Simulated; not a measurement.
Task: MgCl$_{2}$ in space group R-3m (No. 166; Mg on 3a, Cl on 6c) is relaxed with DFT-r²SCAN with PAW potentials. What lattice parameters of the conventional cell result?

Result: a = 3.643 Å, c = 18.253 Å.

Task: Give the free coordinates with the occupied sites.

Result: In one choice of origin and axes:

| atom | site | symmetry | x | y | z |
|---|---|---|---|---|---|
| Mg | 3a | -3m | 0.0000 | 0.0000 | 0.0000 |
| Cl | 6c | 3m | 0.0000 | 0.0000 | 0.2585 |

Task: Is it a metal or does it have a gap at this level?

Result: A gap of 6.47 eV.

Measured, for comparison: gap (eV) 7.50 [temperature not stated; as given in Andrés Aguado, Andrés Ayuela, José M. López et al., Journal of the Physical Society of Japan (1999), arXiv:cond-mat/9901145] against 6.47. The calculation is for a static lattice.

The first step of the workflow began from a Materials Project structure, measured or hypothetical; the Crystallography Open Database files this formula in space group No. 166, but the cells were not matched. Whether it is the stable phase at ambient conditions was not checked. The cell was relaxed with r²SCAN under the symmetry of its start; whether a distortion lowers the energy is not shown. A crystal of weakly bound layers computed without a dispersion correction: the cell and the soft elastic constants depend strongly on that.

Potentials: the later of the program's two PAW sets.
